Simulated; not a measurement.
CaCl₂ (Pnnm, No. 58) was calculated with r²SCAN (PAW).

Run with plane-wave cutoff 560 eV, 8×6×6 k mesh (along the axes of the cell as run), Fermi–Dirac smearing 0.01 eV, scalar-relativistic PAW data made under PBE.

Cell (relaxed at this level):

```
CELL_PARAMETERS angstrom
      4.15465     0.00000     0.00000
      0.00000     6.24917     0.00000
      0.00000     0.00000     6.48894
ATOMIC_POSITIONS crystal
  Ca 0.00000 0.00000 0.00000
  Ca 0.50000 0.50000 0.50000
  Cl 0.00000 0.27241 0.33232
  Cl 0.50000 0.77241 0.16768
  Cl 0.50000 0.22759 0.83232
  Cl 0.00000 0.72759 0.66768
```

Problem. What does this level give for the bulk modulus B0 and band gap?

Solution. 
- bulk modulus B0 = 23.5 GPa
- band gap = 6.02 eV (direct)

Measured, for comparison: band gap 6.9 eV (temperature not stated, no zero-point or thermal correction; as tabulated in Aguado et al. (1999), arXiv:cond-mat/9901145). Computed (rounded) less measured: band gap -0.88 eV.

Note: the bulk modulus comes from volumes at which shape and atoms were relaxed.

Static lattice: no zero-point or thermal effects.

Cost on a shared machine: about 19 core-minutes (a rough figure).
